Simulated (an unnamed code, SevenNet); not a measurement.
Skutterudite CoSb₃, equilibrium lattice constant a

Reference value: 9.037 Å (measured, room temperature, not corrected to a static lattice; as tabulated in Alexeev et al. (2016), arXiv:1601.07731).

```csv
level (code),value (Å)
SevenNet-l3i5 (SevenNet),9.125
LDA (unnamed code),…
PBE (unnamed code),9.117
PBE-D3(BJ) (unnamed code),9.003
PBE-D4 (unnamed code),9.005
r²SCAN (unnamed code),…
PBE0 (unnamed code),9.001
```

Q: What belongs in the gaps?

A: 
- LDA (unnamed code), value (Å): 8.915
- r²SCAN (unnamed code), value (Å): 9.056

Differences against the reference: SevenNet-l3i5 +0.97 %, LDA -1.35 %, PBE +0.89 %, PBE-D3(BJ) -0.38 %, PBE-D4 -0.35 %, r²SCAN +0.21 %, PBE0 -0.40 %.

The reference is not for a static lattice or low temperature, so close values are not ranked against it. Off by more than 1.25 % (a bound picked here): LDA (-1.35 %).

The reference has no zero-point or thermal correction, while the calculations are for a static lattice, so the differences are not the levels' errors alone. A static lattice is as a rule a little smaller than the measured one. The crystal itself was run without spin with LDA, PBE, PBE-D3(BJ), PBE-D4, r²SCAN, PBE0. Cutoffs and k meshes differ between the levels. The unnamed code's density-functional and Hartree–Fock values are scalar-relativistic unless marked +SOC, with PAW data made under PBE.

Machine-learned potentials (SevenNet-l3i5) are trained on DFT data, which may include these solids.

Differences are worked out from the printed values.
